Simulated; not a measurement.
System: C$_{2}$H$_{6}$S, charge 0, singlet. C2H6S (SMILES S(C)C).
B3LYP-D3(BJ)/def2-TZVP minimum from the program:
```xyz
9

C      0.0016     1.3789    -0.5167
S      0.0002     0.0021     0.6601
C     -0.0019    -1.3822    -0.5079
H      0.0029     2.2993     0.0655
H      0.8930     1.3571    -1.1446
H     -0.8903     1.3593    -1.1440
H     -0.0029    -2.2988     0.0802
H     -0.8938    -1.3644    -1.1353
H      0.8895    -1.3666    -1.1359
```

Quantity: enthalpy of formation at 298 K (by atomisation, with harmonic B3LYP-D3(BJ) thermal terms and the atoms' measured values of the G2/97 table; no spin-orbit terms), in kJ/mol. UHF or UKS for unpaired electrons; spin-orbit terms are left out. CBS(X,Y): correlation extrapolated as X^-3, Hartree-Fock from the larger set. A bracket is a step between two methods taken in the basis named. Functionals run without relativity, which enters their misses. Double hybrids freeze cores in their MP2 part. '+ core + X2C': CCSD(T) terms for core correlation (cc-pwCVTZ, 1s frozen past Ne) and scalar relativity (cc-pVTZ-DK). Where a partner has so few electrons that a lower coupled-cluster level is exact, that level stands in.

Measured: -8.9 kcal/mol, -37.2 kJ/mol (G2/97 table in ASE (Curtiss et al.)); atomic spin-orbit terms, which the calculations lack, would raise the computed values.

Problem. How far off this value is PBE/def2-TZVPD, in which direction, and which of these levels come nearer: r2SCAN/def2-TZVPD, B3LYP/def2-TZVPD, PBE0/def2-TZVPD, wB97M-V/def2-TZVPD, B2PLYP/def2-TZVPD, CCSD(T)/CBS(cc-pV(T+d)Z,cc-pV(Q+d)Z) + core + X2C, CCSD(T)/CBS(cc-pV(T+d)Z,cc-pV(Q+d)Z) + [CCSDT(Q) - CCSD(T)]/cc-pV(D+d)Z + core + X2C?

Solution. PBE gives -72.1 kJ/mol, 34.9 kJ/mol below it. Errors of the others: r2SCAN/def2-TZVPD -1.1; B3LYP/def2-TZVPD 22.4; PBE0/def2-TZVPD -0.1; wB97M-V/def2-TZVPD -9.4; B2PLYP/def2-TZVPD 46.7 (partly from the triple-zeta basis, in which its MP2 part is not converged and binds too weakly); CCSD(T)/CBS(cc-pV(T+d)Z,cc-pV(Q+d)Z) + core + X2C -8.5; CCSD(T)/CBS(cc-pV(T+d)Z,cc-pV(Q+d)Z) + [CCSDT(Q) - CCSD(T)]/cc-pV(D+d)Z + core + X2C -10.3 kJ/mol. Nearer than PBE: r2SCAN/def2-TZVPD, B3LYP/def2-TZVPD, PBE0/def2-TZVPD, wB97M-V/def2-TZVPD, CCSD(T)/CBS(cc-pV(T+d)Z,cc-pV(Q+d)Z) + core + X2C, CCSD(T)/CBS(cc-pV(T+d)Z,cc-pV(Q+d)Z) + [CCSDT(Q) - CCSD(T)]/cc-pV(D+d)Z + core + X2C.
